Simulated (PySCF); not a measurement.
**NO+ (SMILES N#[O+]): levels of theory compared**

Wanted: a comparison of 6 runs (B3LYP/6-31G*, BHLYP/aug-cc-pVTZ, BLYP/aug-cc-pVTZ, PBE0/aug-cc-pVTZ, wB97M-V/aug-cc-pVTZ, wB97X/aug-cc-pVTZ) of NO+. The job is set up through a Python script.

The results are computed with PySCF 2.14.0.

2 further runs of the same task are left out: 2 set aside as unsound or not needed. Runs told in other sessions of the task aren't counted.

### 1 Starting point

The species is NO+ (2 atoms), meant as a singlet with charge +1. SMILES: `N#[O+]`. The N1–O2 distance was set to 1.223 Å, away from the relaxed value.

Bond lengths: N1–O2 1.223 Å.

### 2 The energy at B3LYP/6-31G(d) (spherical functions) (run 1)

job.py reads:

```python
from pyscf import gto, dft

mol = gto.Mole()
mol.atom = '''
N      0.000000     0.000000    -0.301374
O      0.000000     0.000000     2.009195
'''
mol.max_memory = 1860
mol.verbose = 4
mol.charge = 1
mol.basis = '6-31g*'
mol.unit = 'bohr'
mol.build()

ks = dft.RKS(mol, xc='b3lyp')
ks.conv_tol = 1e-10
ks.grids.level = 5
ks.kernel()
if not ks.converged:
    ks = ks.newton().run(ks.mo_coeff, ks.mo_occ)

e_tot = ks.e_tot
print('E = %.10f Eh' % e_tot)
```

Launch:

```console
OMP_NUM_THREADS=1 python job.py
```

Log:

```text
PySCF version 2.14.0

[INPUT] num. atoms = 2
[INPUT] num. electrons = 14
[INPUT] charge = 1
[INPUT] spin (= nelec alpha-beta = 2S) = 0
[INPUT] symmetry False subgroup None
[INPUT] Mole.unit = bohr
[INPUT] Symbol           X                Y                Z      unit          X                Y                Z       unit  Magmom
[INPUT]  1 N      0.000000000000   0.000000000000  -0.159480252764 AA    0.000000000000   0.000000000000  -0.301374000000 Bohr   0.0
[INPUT]  2 O      0.000000000000   0.000000000000   1.063220206294 AA    0.000000000000   0.000000000000   2.009195000000 Bohr   0.0

nuclear repulsion = 24.2364543106049
number of shells = 12
number of NR pGTOs = 54
number of NR cGTOs = 28
basis = 6-31g*
ecp = {}

******** <class 'pyscf.dft.rks.RKS'> ********
method = RKS
initial guess = minao
damping factor = 0
level_shift factor = 0
DIIS = <class 'pyscf.scf.diis.CDIIS'>
diis_start_cycle = 1
diis_space = 8
diis_damp = 0
SCF conv_tol = 1e-10
SCF conv_tol_grad = None
SCF max_cycles = 50
direct_scf = True
direct_scf_tol = 1e-13
XC library pyscf.dft.libxc version 7.0.0
    S. Lehtola, C. Steigemann, M. J.T. Oliveira, and M. A.L. Marques.,  SoftwareX 7, 1–5 (2018)
XC functionals = b3lyp
    P. J. Stephens, F. J. Devlin, C. F. Chabalowski, and M. J. Frisch.,  J. Phys. Chem. 98, 11623 (1994)
radial grids:
    Treutler-Ahlrichs [JCP 102, 346 (1995); DOI:10.1063/1.469408] (M4) radial grids

becke partition: Becke, JCP 88, 2547 (1988); DOI:10.1063/1.454033
pruning grids: <function nwchem_prune>
grids dens level: 5
symmetrized grids: False
atomic radii adjust function: <function treutler_atomic_radii_adjust>
small_rho_cutoff = 0
Set gradient conv threshold to 1e-05
Initial guess from minao.
tot grids = 85096
init E= -129.935265459332
  HOMO = -0.438564147348906  LUMO = -0.139368640096065  gap/eV = 8.14152
cycle= 1 E= -129.310916142186  delta_E= 0.624  |g|= 0.857  |ddm|=  1.7
  HOMO = -0.930226415033669  LUMO = -0.605880444786641  gap/eV = 8.82590
cycle= 2 E= -127.584375070338  delta_E= 1.73  |g|= 3.02  |ddm|= 1.94
  HOMO = -0.953041562092573  LUMO = -0.615159974834154  gap/eV = 9.19423
cycle= 3 E= -129.465986521975  delta_E= -1.88  |g|= 0.273  |ddm|= 1.58
  HOMO = -0.903143104773116  LUMO = -0.556136278281396  gap/eV = 9.44254
cycle= 4 E= -129.479243299759  delta_E= -0.0133  |g|= 0.0175  |ddm|= 0.147
  HOMO = -0.908896912682043  LUMO = -0.559692474201983  gap/eV = 9.50234
cycle= 5 E= -129.479311141549  delta_E= -6.78e-05  |g|= 0.00638  |ddm|= 0.019
  HOMO = -0.908046309753889  LUMO = -0.559031516589766  gap/eV = 9.49718
cycle= 6 E= -129.479318057313  delta_E= -6.92e-06  |g|= 0.000714  |ddm|= 0.00297
  HOMO = -0.908094078380014  LUMO = -0.559075939084464  gap/eV = 9.49727
cycle= 7 E= -129.479318156496  delta_E= -9.92e-08  |g|= 1.45e-05  |ddm|= 0.000379
  HOMO = -0.90809405347622  LUMO = -0.559076870152223  gap/eV = 9.49724
cycle= 8 E= -129.479318156527  delta_E= -3.15e-11  |g|= 1.06e-05  |ddm|= 1.33e-05
  HOMO = -0.908093867916647  LUMO = -0.559076609385625  gap/eV = 9.49724
cycle= 9 E= -129.479318156546  delta_E= -1.86e-11  |g|= 1.97e-06  |ddm|= 4.12e-06
  HOMO = -0.90809378231636  LUMO = -0.559076555468298  gap/eV = 9.49724
Extra cycle  E= -129.479318156535  delta_E= 1.09e-11  |g|= 8.08e-06  |ddm|= 4.59e-06
converged SCF energy = -129.479318156535
E = -129.4793181565 Eh
```

Run time: 2.8 s. Hardware: 1 thread of Arm Neoverse N1, shared host; peak memory 0.19 GiB.

### 3 The energy at BHLYP/aug-cc-pVTZ (run 2)

job.py reads:

```python
from pyscf import gto, dft

mol = gto.M(
    atom='''
N    0.000000   0.000000  -0.159480
O    0.000000   0.000000   1.063220
''',
    spin=0,
    max_memory=1860,
    basis='aug-cc-pvtz',
    charge=1,
    verbose=3,
)

mf = dft.RKS(mol, xc='bhandhlyp')
mf.grids.level = 5
mf.conv_tol = 1e-10
mf.kernel()
if not mf.converged:
    mf = mf.newton().run(mf.mo_coeff, mf.mo_occ)

e_final = mf.e_tot
print('E = %.10f Eh' % e_final)
```

Launch:

```console
OMP_NUM_THREADS=1 python job.py
```

Log:

```text
converged SCF energy = -129.446214948394
E = -129.4462149484 Eh
```

Run time: 7.8 s. Hardware: 1 thread of Arm Neoverse N1, shared host; peak memory 0.42 GiB.

Runs 3 to 5 aren't shown in full; the table further down has their settings and results.

### 4 A single-point energy at wB97X/aug-cc-pVTZ (run 6)

input.py reads:

```python
from pyscf import gto, dft

mol = gto.Mole()
mol.atom = [
    ('N', (0.000000, 0.000000, -0.159480)),
    ('O', (0.000000, 0.000000, 1.063220)),
]
mol.max_memory = 1860
mol.basis = 'aug-cc-pvtz'
mol.charge = 1
mol.verbose = 3
mol.build()

ks = dft.RKS(mol, xc='wb97x')
ks.conv_tol = 1e-10
ks.grids.level = 5
ks.kernel()
if not ks.converged:
    ks = ks.newton().run(ks.mo_coeff, ks.mo_occ)

energy = ks.e_tot
print('E(%s) = %.9f' % ('WB97X', energy))
```

Launch:

```console
OMP_NUM_THREADS=1 python input.py
```

Log:

```text
converged SCF energy = -129.50093660729
E(WB97X) = -129.500936607
```

Run time: 13 s. Hardware: 1 thread of Arm Neoverse N1, shared host; peak memory 0.42 GiB.

### 5 The series

| run | level | nlc grid | energy (Eh) | HOMO energy (eV) | LUMO energy (eV) | HOMO–LUMO gap (eV) | wall time |
| --- | --- | --- | --- | --- | --- | --- | --- |
| 1 | B3LYP/6-31G* (spherical functions) | – | -129.479318 | -24.71 | -15.21 | 9.50 | 2.8 s |
| 2 | BHLYP/aug-cc-pVTZ | – | -129.446215 | -26.55 | -13.32 | 13.23 | 7.8 s |
| 3 | BLYP/aug-cc-pVTZ | – | -129.543986 | -22.82 | -16.03 | 6.79 | 8.4 s |
| 4 | PBE0/aug-cc-pVTZ | – | -129.390442 | -24.93 | -14.71 | 10.22 | 8.1 s |
| 5 | wB97M-V/aug-cc-pVTZ | 1 | -129.509494 | -27.44 | -11.97 | 15.47 | 29 s |
| 6 | wB97X/aug-cc-pVTZ | – | -129.500937 | -27.50 | -12.04 | 15.46 | 13 s |

### 6 Summary of results

| quantity | value |
| --- | --- |
| run 6: total energy | -129.50094 Eh |
| run 6: HOMO energy | -27.50 eV |
| run 6: LUMO energy | -12.04 eV |
| run 6: HOMO–LUMO gap | 15.46 eV |

What this shows: The HOMO–LUMO gap runs from 6.79 eV (BLYP/aug-cc-pVTZ) to 15.47 eV (wB97M-V/aug-cc-pVTZ). Totals of different functionals can't be ranked against each other. All runs together took 70 s, the longest 29 s.
